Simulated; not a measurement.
Q: BaTiO3 in space group P4mm (No. 99; Ti on 1b, Ba on 1a, O on 1b, O on 2c) is relaxed with r²SCAN (plane waves, PAW). What lattice parameters of the conventional cell result?

A: a = 3.972 Å, c = 4.114 Å.

Q: Give the free coordinates with the occupied sites.

A: In one choice of origin and axes:

```tsv
atom	site	symmetry	x	y	z
Ti	1b	4mm	0.5000	0.5000	0.4524
Ba	1a	4mm	0.0000	0.0000	0.9343
O	1b	4mm	0.5000	0.5000	0.8951
O	2c	2mm.	0.0000	0.5000	0.4121
```

Q: Is it a metal or does it have a gap at this level?

A: A gap of 2.23 eV, indirect.

Measured, for comparison: gap (eV) 3.26 [optical gap; temperature not stated; as given in Jiangang He, Cesare Franchini, Journal of Physics Condensed Matter (2017), arXiv:1706.08159] against 2.23 (2.23 with spin–orbit coupling); HSE06 3.31. The calculation is for a static lattice.

Symmetry was held in the r²SCAN relaxation. No spin polarisation was allowed. Spin–orbit coupling is left out wherever it is not named.

Potentials: the later of the program's two PAW sets.
